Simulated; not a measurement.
ZrS₂ (CdI2 type, P-3m1), LDA in a plane-wave PAW code, all energies at zero smearing, with the estimated change up to a 700 eV cutoff added, with one set of potentials and settings (totals compare only within such a set). Cell of 3 atoms (1 Zr, 2 S): -5821.277 eV.

```json
[
 {"element": "Zr", "reference phase": "P6/mmm, 3 atoms in the cell", "E (eV/atom)": "-4077.4793"},
 {"element": "S", "reference phase": "Fddd, 32 atoms in the cell", "E (eV/atom)": "-869.4931"}
]
```

Formation energy per atom, worked out: (-5821.277 − 1×(-4077.4793) − 2×(-869.4931))/3 = -1.604 eV/atom (-155 kJ per mol of atoms), at 0 K, without zero-point energy or fitted corrections.

Measured, for comparison: ΔH_f (eV/atom) -1.96 [room temperature; 298 K; as given in Yubo Zhang, Daniil A. Kitchaev, Julia Yang et al., npj Computational Materials (2018), doi:10.1038/s41524-018-0065-z] against -1.60. The calculation is for a static lattice.

Symmetry was held in the LDA relaxation. No spin polarisation was allowed. A crystal of weakly bound layers computed without a dispersion correction: the cell and the soft elastic constants depend strongly on that. The references are the lowest solids computed at this level, not always the standard phases.

Potentials: the later of the program's two PAW sets.
